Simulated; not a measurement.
# Na₂− (doublet): the correlation ladder at distance Na1–Na2 = 6.610 Å, aug-cc-pVTZ

How much of the correlation energy of Na₂− (doublet) does each wave-function method recover here?

Program: an electronic-structure code, Gaussian basis. Level of theory: aug-cc-pVTZ, core rule «outside noble gas», up to 10 orbitals frozen. These are calculated values, not measurements.

Plan: UHF; CCSD(T) on ROHF; CCSD(T) on UHF; BCCD(T) on ROHF; CCSDT on ROHF; CCSDT on UHF; Full CI.

51 further runs of the same task are left out: 22 for a known fault of the program, 25 that didn't finish, 4 set aside as unsound or not needed. Runs told in other sessions of the task aren't counted.

## (1) The geometry

The geometry derives from a PBE0/def2-TZVPD stationary point (not a proven minimum). One bond is set to the value named and the two fragments are kept rigid.

2 atoms, charge -1, spin multiplicity 2.

Atoms are counted from 1 here; the program's logs count them from 0.

No contacts short enough for the rule that draws bonds.


## (2) UHF

in.yaml reads:

```yaml
crystal:
  periodic: [false, false, false]
  atoms:
    - {symbol: Na, position_ang: [0.000000, 0.000000, 0.000000]}
    - {symbol: Na, position_ang: [0.000000, 0.000000, 6.610000]}
basis:
  gaussian: {orbitals: aug-cc-pVTZ}
total_charge: -1
magnetization: {spin_polarized: true, initial_magnetization: 1}
hamiltonian: {xc: hf}
output: {orbitals: {seedname: orbitals}}
```

Started as:

```
> dft run in.yaml --threads 1 --pin off --events-out ev --progress --plain --max-ram 2393MiB
```

Standard output:

```text
Functional definition: HF
  name "HF"
  cite "Fock, Z. Phys. 61, 126 (1930) doi:10.1007/BF01340294"
  parent pbe
  exchange = exact_x
  correlation = 0
772 factors; their error is unknown
mean field evaluation 1: about -8808.2916 eV, gradient 9.0e-1 eV
mean field evaluation 2: about -8808.3594 eV, gradient 7.1e-1 eV
mean field evaluation 4: about -8808.5016 eV, gradient 3.3e-1 eV
mean field evaluation 8: about -8808.5443 eV, gradient 2.0e-1 eV
mean field evaluation 16: about -8808.6434 eV, gradient 9.1e-1 eV
mean field evaluation 32: about -8808.5608 eV, gradient 7.8e-2 eV
mean field evaluation 64: about -8808.8500 eV, gradient 2.5e-1 eV
mean field evaluation 96: about -8808.8405 eV, gradient 3.3e-1 eV
mean field evaluation 128: about -8808.0003 eV, gradient 2.3e0 eV
mean field evaluation 160: about -8808.7894 eV, gradient 3.9e-1 eV
mean field evaluation 192: about -8808.9138 eV, gradient 3.9e-3 eV
mean field -8808.91380141 eV, -323.7216113056 hartree, gradient 9.9e-6 eV, S^2 1.266993; 6 other end points of the search recorded, 0 dependent functions left out
reference -8808.91380141 eV, -323.7216113056 hartree; 12, 11 occupied and 88, 89 virtual orbitals, 772 factors
Total energy: -8808.91380141 eV, -323.7216113056 hartree
```

It took 8 s on 1 thread of Arm Neoverse V1, shared host.

From the report: ⟨S²⟩ of the determinant 1.267 (pure doublet: 0.75). The determinant of HF (⟨S²⟩ 1.27) is far from a pure spin state, so its energy mixes those of several spin states; that is harmless only where they are near-degenerate.

## (3) CCSD(T) on ROHF

in.yaml, as its differences from that of step 2:

```diff
@@ -8,4 +8,3 @@
 total_charge: -1
-magnetization: {spin_polarized: true, initial_magnetization: 1}
-hamiltonian: {xc: hf}
-output: {orbitals: {seedname: orbitals}}
+magnetization: {spin_polarized: false, initial_magnetization: 1}
+correlation: {method: ccsd_t, electrons: outside_noble_gas}
```

Same command.

Standard output (excerpt; [...] marks lines left out):

```text
Functional definition: HF
  name "HF"
  cite "Fock, Z. Phys. 61, 126 (1930) doi:10.1007/BF01340294"
  parent pbe
[...]
556 factors; integrals over basis functions are off by at most 8.7e-4 eV
[...]
mean field -8808.74458227 eV, -323.7153926168 hartree, gradient 2.7e-6 eV, S^2 0.750000; 13 other end points of the search recorded, 0 dependent functions left out
[...]
determinant -8808.74458227 eV, -323.7153926168 hartree, with singles and doubles -8809.50568462 eV, -323.7433626125 hartree
determinant -8808.57098603 eV, -323.7090130728 hartree, with singles and doubles -8809.54749531 eV, -323.7448991270 hartree
determinant -8808.25341400 eV, -323.6973425160 hartree, with singles and doubles -8809.23101943 eV, -323.7332688527 hartree
determinant -8807.20550510 eV, -323.6588325742 hartree, with singles and doubles -8808.39643504 eV, -323.7025984422 hartree
[...]
determinant -8808.25341400 eV, -323.6973425160 hartree, with singles and doubles -8809.22443828 eV, -323.7330270001 hartree
[...]
determinant -8808.46193738 eV, -323.7050056087 hartree, with singles and doubles -8809.49941235 eV, -323.7431321109 hartree
determinant -8808.46193738 eV, -323.7050056087 hartree, with singles and doubles -8809.49859642 eV, -323.7431021257 hartree
unrestricted determinant -8808.91440260 eV, -323.7216333988 hartree, S^2 1.2670
10 core orbitals not correlated: weight in the atoms' cores, before any rotation towards them, 1.000 or more for the frozen orbitals, at most 0.000 for the correlated occupied ones
reference -8808.57098603 eV, -323.7090130728 hartree; 2, 1 occupied and 88, 89 virtual orbitals, 556 factors
second order -0.61088079 eV of doubles, -0.06480379 eV of singles
cycle   1  -0.92791589 eV  change   -3.8e-7 eV  update   4.2e-6
cycle   2  -0.92791694 eV  change   -1.1e-6 eV  update   3.0e-6
perturbative correction -0.02939701 eV, -0.0010803202 hartree
Total energy: -8809.52829999 eV, -323.7441937118 hartree
```

Run time: 48 s. Hardware: 1 thread of Arm Neoverse V1, shared host; peak memory 0.47 GiB.

From the report: correlation -0.9573 eV; T1 0.073; largest double amplitude 0.09.

## (4) CCSD(T) on UHF

in.yaml, as its differences from that of step 3:

```diff
@@ -8,3 +8,3 @@
 total_charge: -1
-magnetization: {spin_polarized: false, initial_magnetization: 1}
+magnetization: {spin_polarized: true, initial_magnetization: 1}
 correlation: {method: ccsd_t, electrons: outside_noble_gas}
```

The command is unchanged.

Standard output (excerpt; [...] marks lines left out):

```text
Functional definition: HF
  name "HF"
  cite "Fock, Z. Phys. 61, 126 (1930) doi:10.1007/BF01340294"
  parent pbe
[...]
556 factors; integrals over basis functions are off by at most 8.7e-4 eV
[...]
mean field -8808.91440260 eV, -323.7216333988 hartree, gradient 2.2e-6 eV, S^2 1.266988; 42 other end points of the search recorded, 0 dependent functions left out
determinant -8808.91440260 eV, -323.7216333988 hartree, with singles and doubles -8809.52162585 eV, -323.7439484417 hartree
determinant -8808.81451212 eV, -323.7179624914 hartree, with singles and doubles -8809.41402322 eV, -323.7399941181 hartree
determinant -8808.51731323 eV, -323.7070406338 hartree, with singles and doubles -8809.01130249 eV, -323.7251944042 hartree
determinant -8808.42169717 eV, -323.7035268084 hartree, with singles and doubles -8808.62989128 eV, -323.7111778006 hartree
[...]
determinant -8808.81451212 eV, -323.7179624914 hartree, with singles and doubles -8809.46401699 eV, -323.7418313550 hartree
determinant -8808.51731323 eV, -323.7070406338 hartree, with singles and doubles -8809.23553085 eV, -323.7334346443 hartree
determinant -8808.75412148 eV, -323.7157431765 hartree, with singles and doubles -8809.47079385 eV, -323.7420804004 hartree
determinant -8808.75412148 eV, -323.7157431765 hartree, with singles and doubles -8809.49880912 eV, -323.7431099423 hartree
10 core orbitals not correlated: weight in the atoms' cores, before any rotation towards them, 1.000 or more for the frozen orbitals, at most 0.000 for the correlated occupied ones
reference -8808.91440260 eV, -323.7216333988 hartree; 2, 1 occupied and 88, 89 virtual orbitals, 556 factors
second order -0.27966450 eV of doubles, -0.00000000 eV of singles
cycle   1  -0.60735778 eV  change   -8.1e-7 eV  update   3.0e-6
perturbative correction -0.01019869 eV, -0.0003747948 hartree
Total energy: -8809.53195906 eV, -323.7443281802 hartree
```

Run time: 95 s. Hardware: 1 thread of Arm Neoverse V1, shared host; peak memory 0.48 GiB.

From the report: ⟨S²⟩ of the determinant 1.267 (pure doublet: 0.75); correlation -0.6176 eV; T1 0.144; largest double amplitude 0.11. The determinant of CCSD(T) (⟨S²⟩ 1.27) is far from a pure spin state, so its energy mixes those of several spin states; high orders of coupled cluster remove much of that, low ones don't.

## (5) BCCD(T) on ROHF

in.yaml, as its differences from that of step 4:

```diff
@@ -8,3 +8,3 @@
 total_charge: -1
-magnetization: {spin_polarized: true, initial_magnetization: 1}
-correlation: {method: ccsd_t, electrons: outside_noble_gas}
+magnetization: {spin_polarized: false, initial_magnetization: 1}
+correlation: {method: bccd_t, electrons: outside_noble_gas}
```

Same command.

Standard output (excerpt; [...] marks lines left out):

```text
Functional definition: HF
  name "HF"
  cite "Fock, Z. Phys. 61, 126 (1930) doi:10.1007/BF01340294"
  parent pbe
[...]
556 factors; integrals over basis functions are off by at most 8.7e-4 eV
[...]
mean field -8808.74458227 eV, -323.7153926168 hartree, gradient 2.7e-6 eV, S^2 0.750000; 13 other end points of the search recorded, 0 dependent functions left out
[...]
determinant -8808.74458227 eV, -323.7153926168 hartree, with singles and doubles -8809.50568462 eV, -323.7433626125 hartree
determinant -8808.57098603 eV, -323.7090130728 hartree, with singles and doubles -8809.54749531 eV, -323.7448991270 hartree
determinant -8808.25341400 eV, -323.6973425160 hartree, with singles and doubles -8809.23101943 eV, -323.7332688527 hartree
determinant -8807.20550510 eV, -323.6588325742 hartree, with singles and doubles -8808.39643504 eV, -323.7025984422 hartree
[...]
determinant -8808.25341400 eV, -323.6973425160 hartree, with singles and doubles -8809.22443828 eV, -323.7330270001 hartree
[...]
determinant -8808.46193738 eV, -323.7050056087 hartree, with singles and doubles -8809.49941235 eV, -323.7431321109 hartree
determinant -8808.46193738 eV, -323.7050056087 hartree, with singles and doubles -8809.49859642 eV, -323.7431021257 hartree
unrestricted determinant -8808.91440260 eV, -323.7216333988 hartree, S^2 1.2670
10 core orbitals not correlated: weight in the atoms' cores, before any rotation towards them, 1.000 or more for the frozen orbitals, at most 0.000 for the correlated occupied ones
reference -8808.57098603 eV, -323.7090130728 hartree; 2, 1 occupied and 88, 89 virtual orbitals, 556 factors
second order -0.61088079 eV of doubles, -0.06480379 eV of singles
cycle   1  -0.93978205 eV  change   -1.2e-2 eV  update   1.1e-2
[...]
cycle  14  -0.93825038 eV  change    3.7e-7 eV  update   2.5e-6
perturbative correction -0.01871468 eV, -0.0006877518 hartree
Total energy: -8809.52795109 eV, -323.7441808900 hartree
```

Wall time 47 s (1 thread of Arm Neoverse V1, shared host); peak memory 0.49 GiB.

From the report: correlation -0.9570 eV; largest double amplitude 0.09.

## (6) CCSDT on ROHF

in.yaml, as its differences from that of step 5:

```diff
@@ -9,2 +9,2 @@
 magnetization: {spin_polarized: false, initial_magnetization: 1}
-correlation: {method: bccd_t, electrons: outside_noble_gas}
+correlation: {method: ccsdt, electrons: outside_noble_gas}
```

The command is unchanged.

Standard output (excerpt; [...] marks lines left out):

```text
Functional definition: HF
  name "HF"
  cite "Fock, Z. Phys. 61, 126 (1930) doi:10.1007/BF01340294"
  parent pbe
[...]
1002 factors; integrals over basis functions are off by at most 1.8e-7 eV
[...]
mean field -8808.74458228 eV, -323.7153926173 hartree, gradient 2.7e-6 eV, S^2 0.750000; 17 other end points of the search recorded, 0 dependent functions left out
[...]
determinant -8808.74458228 eV, -323.7153926173 hartree, with singles and doubles -8809.50357790 eV, -323.7432851919 hartree
determinant -8808.57098588 eV, -323.7090130671 hartree, with singles and doubles -8809.54867434 eV, -323.7449424554 hartree
determinant -8808.25341372 eV, -323.6973425056 hartree, with singles and doubles -8809.23101344 eV, -323.7332686325 hartree
determinant -8807.20550482 eV, -323.6588325637 hartree, with singles and doubles -8808.39644470 eV, -323.7025987970 hartree
[...]
determinant -8808.25341372 eV, -323.6973425056 hartree, with singles and doubles -8809.22444344 eV, -323.7330271896 hartree
[...]
determinant -8808.46193605 eV, -323.7050055598 hartree, with singles and doubles -8809.49941804 eV, -323.7431323198 hartree
determinant -8808.46193605 eV, -323.7050055598 hartree, with singles and doubles -8809.49860054 eV, -323.7431022773 hartree
unrestricted determinant -8808.91440540 eV, -323.7216335018 hartree, S^2 1.2670
10 core orbitals not correlated: weight in the atoms' cores, before any rotation towards them, 1.000 or more for the frozen orbitals, at most 0.000 for the correlated occupied ones
reference -8808.57098588 eV, -323.7090130671 hartree; 2, 1 occupied and 88, 89 virtual orbitals, 1002 factors
second order -0.61088950 eV of doubles, -0.06480397 eV of singles
cycle   1  -0.77615269 eV  change   -9.8e-2 eV  update   9.6e-2
[...]
cycle  21  -0.96906394 eV  change    4.3e-8 eV  update   2.4e-7
Total energy: -8809.54004982 eV, -323.7446255102 hartree
```

It took 2.9 min on 1 thread of Arm Neoverse V1, shared host; peak memory 1.2 GiB.

From the report: correlation -0.9691 eV; T1 0.074; largest double amplitude 0.10.

## (7) CCSDT on UHF

in.yaml, as its differences from that of step 6:

```diff
@@ -8,3 +8,3 @@
 total_charge: -1
-magnetization: {spin_polarized: false, initial_magnetization: 1}
+magnetization: {spin_polarized: true, initial_magnetization: 1}
 correlation: {method: ccsdt, electrons: outside_noble_gas}
```

Same command.

Standard output (excerpt; [...] marks lines left out):

```text
Functional definition: HF
  name "HF"
  cite "Fock, Z. Phys. 61, 126 (1930) doi:10.1007/BF01340294"
  parent pbe
[...]
1002 factors; integrals over basis functions are off by at most 1.8e-7 eV
[...]
mean field -8808.91440540 eV, -323.7216335018 hartree, gradient 4.9e-6 eV, S^2 1.266991; 42 other end points of the search recorded, 0 dependent functions left out
determinant -8808.91440540 eV, -323.7216335018 hartree, with singles and doubles -8809.52199158 eV, -323.7439618820 hartree
determinant -8808.81451488 eV, -323.7179625931 hartree, with singles and doubles -8809.41385487 eV, -323.7399879314 hartree
determinant -8808.51733326 eV, -323.7070413697 hartree, with singles and doubles -8809.01076470 eV, -323.7251746408 hartree
determinant -8808.42172154 eV, -323.7035277039 hartree, with singles and doubles -8808.62981343 eV, -323.7111749396 hartree
[...]
determinant -8808.81451488 eV, -323.7179625931 hartree, with singles and doubles -8809.46402110 eV, -323.7418315062 hartree
determinant -8808.51733326 eV, -323.7070413697 hartree, with singles and doubles -8809.23553833 eV, -323.7334349193 hartree
determinant -8808.75412320 eV, -323.7157432397 hartree, with singles and doubles -8809.47081027 eV, -323.7420810036 hartree
determinant -8808.75412320 eV, -323.7157432397 hartree, with singles and doubles -8809.49881406 eV, -323.7431101240 hartree
10 core orbitals not correlated: weight in the atoms' cores, before any rotation towards them, 1.000 or more for the frozen orbitals, at most 0.000 for the correlated occupied ones
reference -8808.91440540 eV, -323.7216335018 hartree; 2, 1 occupied and 88, 89 virtual orbitals, 1002 factors
second order -0.27966624 eV of doubles, -0.00000000 eV of singles
cycle   1  -0.35617005 eV  change   -7.7e-2 eV  update   8.2e-2
[...]
cycle  25  -0.62598307 eV  change    5.8e-8 eV  update   2.4e-7
Total energy: -8809.54038847 eV, -323.7446379552 hartree
```

Run time: 4.3 min. Hardware: 1 thread of Arm Neoverse V1, shared host; peak memory 1.2 GiB.

From the report: ⟨S²⟩ of the determinant 1.267 (pure doublet: 0.75); correlation -0.6260 eV; T1 0.148; largest double amplitude 0.12. The determinant of CCSDT (⟨S²⟩ 1.27) is far from a pure spin state, so its energy mixes those of several spin states; high orders of coupled cluster remove much of that, low ones don't.

## (8) Full CI

in.yaml, as its differences from that of step 7:

```diff
@@ -8,3 +8,3 @@
 total_charge: -1
-magnetization: {spin_polarized: true, initial_magnetization: 1}
-correlation: {method: ccsdt, electrons: outside_noble_gas}
+magnetization: {spin_polarized: false, initial_magnetization: 1}
+correlation: {method: fci, electrons: outside_noble_gas}
```

Same command.

Standard output (excerpt; [...] marks lines left out):

```text
Functional definition: HF
  name "HF"
  cite "Fock, Z. Phys. 61, 126 (1930) doi:10.1007/BF01340294"
  parent pbe
[...]
1002 factors; integrals over basis functions are off by at most 1.8e-7 eV
[...]
mean field -8808.74458228 eV, -323.7153926173 hartree, gradient 2.7e-6 eV, S^2 0.750000; 10 other end points of the search recorded, 0 dependent functions left out
determinant -8808.57098588 eV, -323.7090130671 hartree, with singles and doubles -8809.54604773 eV, -323.7448459292 hartree
determinant -8808.25341372 eV, -323.6973425056 hartree, with singles and doubles -8809.23101038 eV, -323.7332685201 hartree
determinant -8808.57098588 eV, -323.7090130671 hartree, with singles and doubles -8809.49981349 eV, -323.7431468522 hartree
determinant -8808.57098588 eV, -323.7090130671 hartree, with singles and doubles -8809.49890267 eV, -323.7431133803 hartree
determinant -8808.25341372 eV, -323.6973425056 hartree, with singles and doubles -8809.22444141 eV, -323.7330271149 hartree
unrestricted determinant -8808.91440538 eV, -323.7216335011 hartree, S^2 1.2670
10 core orbitals not correlated: weight in the atoms' cores, before any rotation towards them, 1.000 or more for the frozen orbitals, at most 0.000 for the correlated occupied ones
reference -8808.57098588 eV, -323.7090130671 hartree; 2, 1 occupied and 88, 89 virtual orbitals, 1002 factors
state -8809.54004688 eV, -323.7446254021 hartree
Total energy: -8809.54004688 eV, -323.7446254021 hartree
```

Wall time 33 s (1 thread of Arm Neoverse V1, shared host); peak memory 0.63 GiB.

From the report: 46,950 determinants, symmetry B1u.

## (9) Natural occupations

Natural occupations of the FCI state about the gap (report; correlated orbitals 1 to 10): 1.754, 0.966, 0.104, 0.036, 0.036, 0.023, 0.023, 0.023, 0.023, 0.009. The count of effectively unpaired electrons, Σ n²(2 − n)², is 1.24; a single determinant of this spin has 1.

## (10) Misses and costs

The yardstick is full CI for this spin, exact in this basis with these frozen cores. Rows without a time are mean-field rows or come out of runs for another level: lower rungs of the coupled-cluster runs, or the Hartree-Fock search.

Differences are taken before rounding.

```csv
method,energy from the lowest ROHF (kcal/mol),from FCI (kcal/mol),time
UHF,-3.92,+14.43,
RMP2,-11.58,+6.77,
UMP2,-10.37,+7.98,
RCCSD,-17.40,+0.95,
UCCSD,-17.92,+0.42,
RCCSD(T),-18.07,+0.27,48 s
UCCSD(T),-18.16,+0.19,95 s
BCCD(T),-18.06,+0.28,47 s
RCCSDT,-18.34,0.00,2.9 min
UCCSDT,-18.35,-0.01,4.3 min
FCI,-18.34,0,33 s
```

Left out of the table: ROHF (another determinant or state than the rows shown).

## (11) Summary of results

```
                         quantity                                                      value
          FCI from the ROHF energy                                                 -0.7955 eV
                    RMP2 from FCI                                             +6.77 kcal/mol
                    UMP2 from FCI                                             +7.98 kcal/mol
                   RCCSD from FCI                                             +0.95 kcal/mol
                RCCSD(T) from FCI                                             +0.27 kcal/mol
                UCCSD(T) from FCI                                             +0.19 kcal/mol
levels within 1 kcal/mol (43 meV)  RCCSD, UCCSD, RCCSD(T), UCCSD(T), BCCD(T), RCCSDT, UCCSDT
                    T1 diagnostic                                                      0.073
   effectively unpaired electrons                                                       1.24
```

**Reading.** RCCSD(T) lands +0.27 kcal/mol from the yardstick (1.5 % of the correlation energy). The occupations show static correlation (1.24 effectively unpaired electrons where one determinant has 1). Coupled cluster took another determinant than the lowest Hartree-Fock one. These misses are within one basis, not against nature; the frozen cores of restricted and unrestricted runs differ, which can shift their rows.

Levels on UHF freeze UHF's core orbitals, full CI those of ROHF, so the U rows can settle a little off it for that reason alone.
